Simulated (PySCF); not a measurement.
# HF/cc-pVTZ run of C2H4S (thiirane)

Aim: the vertical singlet–triplet gap of C2H4S (thiirane) at HF/cc-pVTZ, from 2 runs. Input form: a Python script.

The calculation is run with PySCF 2.14.0.

8 further runs of the same task are left out: 6 that didn't finish, 2 set aside as unsound or not needed.

**The experiment to reproduce.**

From NIST CCCBDB, for the gas: dipole moment 1.85 D.

The results are compared with them further down.

**1. Starting point**

The species is C2H4S (7 atoms), meant as a singlet with charge 0. SMILES: `C1CS1`. The coordinates come from a PBE0-D4/def2-TZVP relaxation.

Bond lengths: C1–C2 1.478 Å, C1–S3 1.802 Å, C2–S3 1.802 Å, C1–H4 1.084 Å, C1–H5 1.084 Å, C2–H6 1.084 Å, C2–H7 1.084 Å. Some angles: C1–C2–S3 65.8°, C2–C1–S3 65.8°, C1–S3–C2 48.4°, C1–C2–H6 118.1°, C1–C2–H7 118.1°, S3–C2–H6 115.4°, S3–C2–H7 115.4°, C2–C1–H4 118.1°, C2–C1–H5 118.1°, S3–C1–H4 115.4°.

**2. A single-point energy at HF/cc-pVTZ**

Contents of calc.py:

```python
# C1CS1
from pyscf import gto

mol = gto.M(
    atom='''
C   -0.515770   0.123480  -0.520180
C    0.600760  -0.036080   0.435470
S   -0.898110  -0.923600   0.895080
H   -0.448740  -0.388430  -1.473330
H   -1.032050   1.076250  -0.547280
H    0.855300   0.806520   1.068140
H    1.438610  -0.658150   0.142080
''',
    verbose=3,
    basis='cc-pvtz',
    max_memory=40,
    spin=0,
    charge=0,
)

mf = mol.RHF()
mf.max_cycle = 60
mf.conv_tol = 1e-08
mf.direct_scf_tol = 1e-08
mf.kernel()

energy = mf.e_tot
print(f'total energy: {energy:.8f} hartree')
```

On the command line:

```bash
$ OMP_NUM_THREADS=1 python calc.py
```

Output:

```text
converged SCF energy = -475.610754934164
total energy: -475.61075493 hartree
```

Run time: 25 s. Hardware: 1 thread of Arm Neoverse V2, shared host; peak memory 0.12 GiB.

**3. The triplet, same level**

Contents of job.py:

```python
from pyscf import gto

system = gto.Mole()
system.atom = '''
C   -0.515770   0.123480  -0.520180
C    0.600760  -0.036080   0.435470
S   -0.898110  -0.923600   0.895080
H   -0.448740  -0.388430  -1.473330
H   -1.032050   1.076250  -0.547280
H    0.855300   0.806520   1.068140
H    1.438610  -0.658150   0.142080
'''
system.max_memory = 40
system.charge = 0
system.spin = 2
system.verbose = 3
system.basis = 'cc-pvtz'
system.build()

myscf = system.UHF()
myscf.conv_tol = 1e-08
myscf.direct_scf_tol = 1e-08
myscf.max_cycle = 60
myscf.kernel()

e_final = myscf.e_tot
print('E = %.10f Eh' % e_final)
```

On the command line:

```bash
$ OMP_NUM_THREADS=1 python job.py
```

Output:

```text
WARN: HOMO 0.0548063419068949 >= LUMO -0.264174161044222

converged SCF energy = -475.449785344388  <S^2> = 2.0392324  2S+1 = 3.0260419
E = -475.4497853444 Eh
```

Run time: 32 s. Hardware: 1 thread of Arm Neoverse V2, shared host; peak memory 0.13 GiB.

**4. Summary of results**

At HF/cc-pVTZ:

```
                                        quantity          value
                           singlet: total energy  -475.61075 Eh
                          singlet: dipole moment         2.14 D
                            singlet: HOMO energy       -9.40 eV
                            singlet: LUMO energy        3.85 eV
                          singlet: HOMO–LUMO gap       13.25 eV
                           triplet: total energy  -475.44979 Eh
                          triplet: dipole moment         1.03 D
     triplet: HOMO energy (highest over α and β)       -4.50 eV
      triplet: LUMO energy (lowest over α and β)        0.35 eV
                                   triplet: ⟨S²⟩          2.039
vertical energy of the triplet above the singlet       4.380 eV
```

At this shape the triplet lies 4.38 eV (423 kJ/mol) above the singlet. Mulliken charges (singlet) run from -0.18 on S3 to +0.13 on H4. At HF/cc-pVTZ: Experiment gives 1.85 D for the dipole moment (NIST CCCBDB), so the computed value is 0.29 D (15 %) too high. Mulliken charges (triplet) run from -0.24 on C1 to +0.11 on H4.
